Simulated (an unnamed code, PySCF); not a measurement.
The molecule N2, closed-shell singlet (the spin of the measured ground state).

The constants come from a fifth-degree fit in 1/R (seven points, main isotopes). In def2 and cc sets the state is the lowest found near the PBE0 minimum, followed along R. The singlet is held restricted. HF and MP2 rows in def2 and cc sets belong to the determinant that coupled cluster picked by its CCSD energy.

Cores are frozen in the correlated methods. CBS(a, b) extrapolates the correlation energy as X⁻³ and adds the Hartree–Fock energy of set b. Rows in 3-21G carry no dispersion term and start afresh at each structure.

The values were computed with the unnamed code with Gaussian orbitals; PySCF for 3-21G rows.

Problem. What bond length and harmonic frequency does HF/3-21G give?

Solution. r_e = 1.083 Å, ω_e = 2612 cm⁻¹.

Problem. What bond length and harmonic frequency does SCS-MP2/def2-QZVPP give?

Solution. r_e = 1.107 Å, ω_e = 2254 cm⁻¹.

Problem. What bond length and harmonic frequency does CCSD(T)/CBS(aug-cc-pVQZ, aug-cc-pV5Z) give, and what D_e (from each atom's lowest state at the same level)?

Solution. r_e = 1.099 Å, ω_e = 2363 cm⁻¹, D_e = 9.85 eV.

Measured for the ground state: r_e 1.0977 Å [Huber and Herzberg (1979), NIST Chemistry WebBook]. ω_e 2358.6 cm-1, ω_e x_e 14.324 cm-1, B_e 1.9982 cm-1, α_e 0.017318 cm-1 [Irikura, J. Phys. Chem. Ref. Data 36, 389 (2007)]. D_0 9.759 eV [from 0 K enthalpies of formation in NIST CCCBDB].
